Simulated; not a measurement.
# AlNH (quartet): one geometry, many settings at distance N2–H3 = 0.804 Å, part 2 of 2

Gaussian basis; the settings change from run to run.

## 5. CCSDT(Q)/B on UHF/6-31G

The input, in.yaml:

```yaml
crystal:
  periodic: [false, false, false]
  atoms:
    - {symbol: Al, position_ang: [0.000000, -0.036849, 0.687844]}
    - {symbol: N, position_ang: [0.000000, 0.115912, -1.215005]}
    - {symbol: H, position_ang: [0.000000, -0.624345, -1.528749]}
basis:
  gaussian: {orbitals: 6-31G, point_charges: [{charge: -1.00, position_ang: [4.783, -0.991, -0.642]}]}
magnetization: {spin_polarized: true, initial_magnetization: 3}
correlation: {method: ccsdt_q_b, electrons: outside_noble_gas}
accuracy: high
output: {forces: true}
```

On the command line:

```bash
> dft run in.yaml --threads 1 --pin off --events-out ev --progress --plain --max-ram 2393MiB
```

Standard output:

```text
Functional definition: HF
  name "HF"
  cite "Fock, Z. Phys. 61, 126 (1930) doi:10.1007/BF01340294"
  parent pbe
  exchange = exact_x
  correlation = 0
542 factors; integrals over basis functions are off by at most 3.9e-9 eV
mean field evaluation 1: about -8073.2052 eV, gradient 1.2e1 eV
mean field evaluation 2: about -8073.2088 eV, gradient 1.2e1 eV
mean field evaluation 4: about -8074.2314 eV, gradient 1.7e0 eV
mean field evaluation 8: about -8074.3310 eV, gradient 1.3e-1 eV
mean field evaluation 16: about -8074.3334 eV, gradient 1.6e-8 eV
mean field evaluation 32: about -8074.3333 eV, gradient 1.4e-2 eV
mean field evaluation 64: about -8073.7448 eV, gradient 2.8e0 eV
mean field evaluation 96: about -8074.0297 eV, gradient 4.4e-2 eV
mean field evaluation 128: about -8073.0974 eV, gradient 1.3e0 eV
mean field evaluation 160: about -8071.6810 eV, gradient 8.4e0 eV
mean field evaluation 192: about -8071.1872 eV, gradient 2.2e0 eV
mean field evaluation 224: about -8074.0366 eV, gradient 1.6e-1 eV
mean field evaluation 256: about -8073.3903 eV, gradient 1.6e-2 eV
mean field evaluation 288: about -8071.4030 eV, gradient 5.6e-1 eV
mean field evaluation 320: about -8069.0562 eV, gradient 1.5e0 eV
mean field evaluation 352: about -8069.7604 eV, gradient 8.2e-1 eV
mean field -8074.33337260 eV, -296.7262784634 hartree, gradient 5.5e-8 eV, S^2 3.773911; 13 other end points of the search recorded, 0 dependent functions left out
determinant -8074.33337260 eV, -296.7262784634 hartree, with singles and doubles -8077.21374281 eV, -296.8321301163 hartree
determinant -8074.02848779 eV, -296.7150741532 hartree, with singles and doubles -8076.89924227 eV, -296.8205724346 hartree
determinant -8073.39029030 eV, -296.6916208279 hartree, with singles and doubles -8076.30585762 eV, -296.7987659507 hartree
determinant -8072.70652511 eV, -296.6664929209 hartree, with singles and doubles -8075.45928364 eV, -296.7676549307 hartree
determinant -8071.43470653 eV, -296.6197544499 hartree, with singles and doubles -8074.50208190 eV, -296.7324784157 hartree
determinant -8074.33337260 eV, -296.7262784634 hartree, with singles and doubles -8077.21556421 eV, -296.8321970514 hartree
determinant -8074.02848779 eV, -296.7150741532 hartree, with singles and doubles -8076.90764857 eV, -296.8208813603 hartree
6 core orbitals not correlated: weight in the atoms' cores, before any rotation towards them, 1.000 or more for the frozen orbitals, at most 0.000 for the correlated occupied ones
reference -8074.33337260 eV, -296.7262784634 hartree; 6, 3 occupied and 12, 15 virtual orbitals, 542 factors
second order -2.42355380 eV of doubles, -0.00000000 eV of singles
cycle   1  -2.66837532 eV  change   -2.4e-1 eV  update   6.7e-2
cycle   2  -2.83844616 eV  change   -1.7e-1 eV  update   3.3e-2
cycle   3  -2.94631152 eV  change   -1.1e-1 eV  update   2.4e-2
cycle   4  -2.95082487 eV  change   -4.5e-3 eV  update   9.9e-3
cycle   5  -2.95171738 eV  change   -8.9e-4 eV  update   6.1e-3
cycle   6  -2.95589814 eV  change   -4.2e-3 eV  update   3.4e-3
cycle   7  -2.95687955 eV  change   -9.8e-4 eV  update   2.0e-3
cycle   8  -2.95644851 eV  change    4.3e-4 eV  update   1.2e-3
cycle   9  -2.95681141 eV  change   -3.6e-4 eV  update   7.2e-4
cycle  10  -2.95681491 eV  change   -3.5e-6 eV  update   4.9e-4
cycle  11  -2.95672316 eV  change    9.2e-5 eV  update   3.9e-4
cycle  12  -2.95675925 eV  change   -3.6e-5 eV  update   3.0e-4
cycle  13  -2.95672444 eV  change    3.5e-5 eV  update   2.3e-4
cycle  14  -2.95682924 eV  change   -1.0e-4 eV  update   1.7e-4
cycle  15  -2.95693348 eV  change   -1.0e-4 eV  update   1.1e-4
cycle  16  -2.95695538 eV  change   -2.2e-5 eV  update   9.5e-5
cycle  17  -2.95695729 eV  change   -1.9e-6 eV  update   8.4e-5
cycle  18  -2.95694414 eV  change    1.3e-5 eV  update   7.6e-5
cycle  19  -2.95692492 eV  change    1.9e-5 eV  update   6.7e-5
cycle  20  -2.95693489 eV  change   -1.0e-5 eV  update   5.8e-5
cycle  21  -2.95695114 eV  change   -1.6e-5 eV  update   4.8e-5
cycle  22  -2.95695535 eV  change   -4.2e-6 eV  update   3.6e-5
cycle  23  -2.95694776 eV  change    7.6e-6 eV  update   2.7e-5
cycle  24  -2.95693716 eV  change    1.1e-5 eV  update   2.1e-5
cycle  25  -2.95692860 eV  change    8.6e-6 eV  update   1.7e-5
cycle  26  -2.95692927 eV  change   -6.7e-7 eV  update   1.4e-5
cycle  27  -2.95693297 eV  change   -3.7e-6 eV  update   1.1e-5
cycle  28  -2.95693571 eV  change   -2.7e-6 eV  update   8.4e-6
cycle  29  -2.95693826 eV  change   -2.5e-6 eV  update   6.3e-6
cycle  30  -2.95693838 eV  change   -1.1e-7 eV  update   4.4e-6
cycle  31  -2.95693853 eV  change   -1.6e-7 eV  update   3.3e-6
cycle  32  -2.95693896 eV  change   -4.2e-7 eV  update   2.7e-6
cycle  33  -2.95693899 eV  change   -3.6e-8 eV  update   2.2e-6
cycle  34  -2.95693873 eV  change    2.7e-7 eV  update   1.9e-6
cycle  35  -2.95693848 eV  change    2.4e-7 eV  update   1.6e-6
cycle  36  -2.95693806 eV  change    4.3e-7 eV  update   1.4e-6
cycle  37  -2.95693814 eV  change   -7.7e-8 eV  update   1.2e-6
cycle  38  -2.95693823 eV  change   -9.4e-8 eV  update   1.1e-6
cycle  39  -2.95693831 eV  change   -8.3e-8 eV  update   9.1e-7
cycle  40  -2.95693832 eV  change   -1.1e-8 eV  update   7.9e-7
cycle  41  -2.95693837 eV  change   -4.6e-8 eV  update   6.7e-7
cycle  42  -2.95693845 eV  change   -7.8e-8 eV  update   5.0e-7
cycle  43  -2.95693852 eV  change   -7.0e-8 eV  update   3.9e-7
cycle  44  -2.95693856 eV  change   -4.6e-8 eV  update   2.9e-7
cycle  45  -2.95693856 eV  change   4.9e-10 eV  update   1.9e-7
cycle  46  -2.95693854 eV  change    2.3e-8 eV  update   1.2e-7
cycle  47  -2.95693848 eV  change    5.5e-8 eV  update   9.6e-8
cycle  48  -2.95693848 eV  change    2.4e-9 eV  update   7.6e-8
cycle  49  -2.95693848 eV  change   -1.9e-9 eV  update   6.5e-8
cycle  50  -2.95693848 eV  change    1.4e-9 eV  update   5.7e-8
cycle  51  -2.95693849 eV  change   -4.6e-9 eV  update   5.1e-8
cycle  52  -2.95693848 eV  change    5.0e-9 eV  update   4.4e-8
cycle  53  -2.95693849 eV  change   -9.0e-9 eV  update   4.0e-8
cycle  54  -2.95693848 eV  change    1.0e-8 eV  update   3.8e-8
cycle  55  -2.95693848 eV  change    1.3e-9 eV  update   3.2e-8
cycle  56  -2.95693847 eV  change    6.0e-9 eV  update   2.8e-8
cycle  57  -2.95693848 eV  change   -2.9e-9 eV  update   2.1e-8
cycle  58  -2.95693848 eV  change   -4.5e-9 eV  update   1.7e-8
cycle  59  -2.95693848 eV  change  -6.3e-10 eV  update   1.4e-8
cycle  60  -2.95693848 eV  change   -1.2e-9 eV  update   1.1e-8
cycle  61  -2.95693848 eV  change    1.8e-9 eV  update   8.1e-9
cycle  62  -2.95693848 eV  change    1.2e-9 eV  update   5.3e-9
cycle  63  -2.95693848 eV  change   3.7e-10 eV  update   3.4e-9
cycle  64  -2.95693848 eV  change   3.1e-10 eV  update   2.1e-9
cycle  65  -2.95693848 eV  change  -1.2e-10 eV  update   1.3e-9
cycle  66  -2.95693848 eV  change  -2.8e-10 eV  update  7.9e-10
perturbative correction -0.00622930 eV, -0.0002289225 hartree
the calculation of the forces begins
Total energy: -8077.29654038 eV, -296.8351728707 hartree
Atom 0 at     0.000000    -0.036849     0.687844 Å, force     0.158836     0.151289     1.419994 eV/Å
Atom 1 at     0.000000     0.115912    -1.215005 Å, force    -0.228427    19.130594     7.444253 eV/Å
Atom 2 at     0.000000    -0.624345    -1.528749 Å, force     0.178273   -19.274371    -8.902724 eV/Å
Dipole moment:     0.165383    -0.281803     0.118434 e Å
```

It took 17 s on 1 thread of Arm Neoverse V2, shared host.

From the report: ⟨S²⟩ of the determinant 3.774 (pure quartet: 3.75); correlation -2.9632 eV; T1 0.027; largest double amplitude 0.06.

## 6. CCSD/6-31G

The input, in.yaml:

```yaml
crystal:
  periodic: [false, false, false]
  atoms:
    - {symbol: Al, position_ang: [0.000000, -0.036849, 0.687844]}
    - {symbol: N, position_ang: [0.000000, 0.115912, -1.215005]}
    - {symbol: H, position_ang: [0.000000, -0.624345, -1.528749]}
basis:
  gaussian: {orbitals: 6-31G}
magnetization: {spin_polarized: false, initial_magnetization: 3}
hamiltonian: {xc: {name: r2SCAN}}
correlation: {method: ccsd, electrons: outside_noble_gas, diis_vectors: 1}
accuracy: high
```

Launched as before.

Standard output:

```text
Functional definition: r2SCAN
  name "r2SCAN"
  cite "Furness, Kaplan, Ning, Perdew & Sun, J. Phys. Chem. Lett. 11, 8208 (2020) doi:10.1021/acs.jpclett.0c02405"
  cite "Furness, Kaplan, Ning, Perdew & Sun, J. Phys. Chem. Lett. 11, 9248 (2020) doi:10.1021/acs.jpclett.0c03077"
  parent r2scan
  parameter k0 = 0.174
  parameter k1 = 0.065
  parameter a1 = 4.9479
  exchange = r2scan_x(k0 = k0, k1 = k1, a1 = a1)
  correlation = r2scan_c
542 factors; integrals over basis functions are off by at most 3.8e-9 eV
mean field evaluation 1: about -8089.1020 eV, gradient 4.0e1 eV
mean field evaluation 2: about -8089.0946 eV, gradient 4.0e1 eV
mean field evaluation 4: about -8092.5036 eV, gradient 1.6e1 eV
mean field evaluation 8: about -8093.8279 eV, gradient 1.4e-1 eV
mean field evaluation 16: about -8093.8250 eV, gradient 6.3e-5 eV
mean field evaluation 32: about -8093.7018 eV, gradient 1.5e-1 eV
mean field evaluation 64: about -8093.8212 eV, gradient 1.7e-1 eV
mean field evaluation 96: about -8051.6575 eV, gradient 3.8e1 eV
mean field evaluation 128: about -8093.8121 eV, gradient 8.4e-1 eV
mean field -8093.82496494 eV, -297.4425812698 hartree, gradient 1.3e-8 eV, S^2 3.750000; 9 other end points of the search recorded, 0 dependent functions left out
mean field evaluation 160: about -8074.1569 eV, gradient 6.6e-2 eV
mean field evaluation 192: about -8073.3074 eV, gradient 9.8e-5 eV
mean field evaluation 224: about -8072.7802 eV, gradient 1.1e0 eV
6 core orbitals not correlated: weight in the atoms' cores, before any rotation towards them, 1.000 or more for the frozen orbitals, at most 0.000 for the correlated occupied ones
reference -8073.74763387 eV, -296.7047529620 hartree; 6, 3 occupied and 12, 15 virtual orbitals, 542 factors
second order -2.73794638 eV of doubles, -0.23029385 eV of singles
cycle   1  -3.04083768 eV  change   -7.5e-2 eV  update   6.6e-2
cycle   2  -3.16205889 eV  change   -1.2e-1 eV  update   2.4e-2
cycle   3  -3.18826253 eV  change   -2.6e-2 eV  update   1.3e-2
cycle   4  -3.21794868 eV  change   -3.0e-2 eV  update   7.1e-3
cycle   5  -3.21903196 eV  change   -1.1e-3 eV  update   4.0e-3
cycle   6  -3.22207062 eV  change   -3.0e-3 eV  update   2.1e-3
cycle   7  -3.22103593 eV  change    1.0e-3 eV  update   1.7e-3
cycle   8  -3.22211841 eV  change   -1.1e-3 eV  update   1.2e-3
cycle   9  -3.22167788 eV  change    4.4e-4 eV  update   8.6e-4
cycle  10  -3.22232211 eV  change   -6.4e-4 eV  update   5.0e-4
cycle  11  -3.22207521 eV  change    2.5e-4 eV  update   3.7e-4
cycle  12  -3.22227810 eV  change   -2.0e-4 eV  update   2.8e-4
cycle  13  -3.22215796 eV  change    1.2e-4 eV  update   2.2e-4
cycle  14  -3.22229628 eV  change   -1.4e-4 eV  update   1.5e-4
cycle  15  -3.22222564 eV  change    7.1e-5 eV  update   1.0e-4
cycle  16  -3.22228494 eV  change   -5.9e-5 eV  update   7.2e-5
cycle  17  -3.22225982 eV  change    2.5e-5 eV  update   5.6e-5
cycle  18  -3.22228776 eV  change   -2.8e-5 eV  update   4.4e-5
cycle  19  -3.22227391 eV  change    1.4e-5 eV  update   3.3e-5
cycle  20  -3.22229128 eV  change   -1.7e-5 eV  update   2.3e-5
cycle  21  -3.22228365 eV  change    7.6e-6 eV  update   1.6e-5
cycle  22  -3.22229000 eV  change   -6.4e-6 eV  update   1.2e-5
cycle  23  -3.22228737 eV  change    2.6e-6 eV  update   9.7e-6
cycle  24  -3.22229106 eV  change   -3.7e-6 eV  update   7.5e-6
cycle  25  -3.22228950 eV  change    1.6e-6 eV  update   5.4e-6
cycle  26  -3.22229147 eV  change   -2.0e-6 eV  update   3.8e-6
cycle  27  -3.22229075 eV  change    7.2e-7 eV  update   2.8e-6
cycle  28  -3.22229152 eV  change   -7.8e-7 eV  update   2.2e-6
cycle  29  -3.22229132 eV  change    2.1e-7 eV  update   1.8e-6
cycle  30  -3.22229186 eV  change   -5.4e-7 eV  update   1.3e-6
cycle  31  -3.22229167 eV  change    1.9e-7 eV  update   9.4e-7
cycle  32  -3.22229192 eV  change   -2.5e-7 eV  update   6.8e-7
cycle  33  -3.22229181 eV  change    1.0e-7 eV  update   5.2e-7
cycle  34  -3.22229195 eV  change   -1.4e-7 eV  update   4.2e-7
cycle  35  -3.22229192 eV  change    3.2e-8 eV  update   3.3e-7
cycle  36  -3.22229203 eV  change   -1.1e-7 eV  update   2.4e-7
cycle  37  -3.22229202 eV  change    1.0e-8 eV  update   1.7e-7
cycle  38  -3.22229203 eV  change   -1.7e-8 eV  update   1.3e-7
cycle  39  -3.22229204 eV  change   -8.4e-9 eV  update   1.1e-7
cycle  40  -3.22229205 eV  change   -1.1e-8 eV  update   8.3e-8
cycle  41  -3.22229207 eV  change   -1.5e-8 eV  update   6.6e-8
cycle  42  -3.22229205 eV  change    1.8e-8 eV  update   5.2e-8
cycle  43  -3.22229207 eV  change   -1.7e-8 eV  update   4.2e-8
cycle  44  -3.22229207 eV  change   -7.8e-9 eV  update   3.5e-8
cycle  45  -3.22229207 eV  change    4.2e-9 eV  update   3.1e-8
cycle  46  -3.22229208 eV  change   -1.2e-8 eV  update   2.6e-8
cycle  47  -3.22229187 eV  change    2.2e-7 eV  update   7.2e-8
cycle  48  -3.22229182 eV  change    4.4e-8 eV  update   3.9e-8
cycle  49  -3.22229181 eV  change    1.0e-8 eV  update   2.8e-8
cycle  50  -3.22229181 eV  change   -1.9e-9 eV  update   1.9e-8
cycle  51  -3.22229182 eV  change   -1.0e-8 eV  update   1.1e-8
cycle  52  -3.22229183 eV  change   -1.9e-9 eV  update   6.0e-9
cycle  53  -3.22229183 eV  change   -2.5e-9 eV  update   3.2e-9
cycle  54  -3.22229183 eV  change   8.5e-10 eV  update   1.7e-9
cycle  55  -3.22229183 eV  change  -7.3e-10 eV  update   1.0e-9
Total energy: -8076.96992570 eV, -296.8231700025 hartree
```

Wall time 22 s (1 thread of Arm Neoverse V2, shared host).

From the report: correlation -3.2223 eV; T1 0.021; largest double amplitude 0.05. The orbitals are Kohn-Sham ones, so correlation energy and T1 don't compare with those on Hartree-Fock orbitals.

## 7. The runs in one table

Where basis and cores are those of an earlier FCI/6-31G run (-8077.1126 eV), and the state is the same kind, the miss against it is given.

| level | correlated | functions | energy (eV) | from FCI (meV) | time |
| --- | --- | --- | --- | --- | --- |
| MP2 on UHF/def2-mTZVP | valence | 44 | -8080.3438 |  | 0.12 s |
| MRCISD+Q(5,4)/STO-3G (mean of several states) | outside noble gas | 15 | -7973.1361 |  | 0.51 s |
| BCCD(T)/6-31G* (on B3LYP orbitals) | outside noble gas | 36 | -8079.7529 |  | 4.3 s |
| CCSDT(Q)/B on UHF/6-31G (beside a point charge) | outside noble gas | 24 | -8077.2965 |  | 17 s |
| CCSD/6-31G (on r2SCAN orbitals) | outside noble gas | 24 | -8076.9699 | 142.7 | 22 s |

## 8. Summary of results

What follows sums up all 2 parts.

| quantity | value |
| --- | --- |
| runs | 5 |
| quickest | MP2 on UHF/def2-mTZVP, 0.12 s |
| slowest | CCSD/6-31G (on r2SCAN orbitals), 22 s |

What this shows: Total energies in different bases, with other cores or another treatment of relativity can't be set against each other. CCSD/6-31G (on r2SCAN orbitals) took 184 times as long as MP2 on UHF/def2-mTZVP; the jobs differ in more than the method. Cores frozen from Kohn-Sham orbitals shift the total energy.
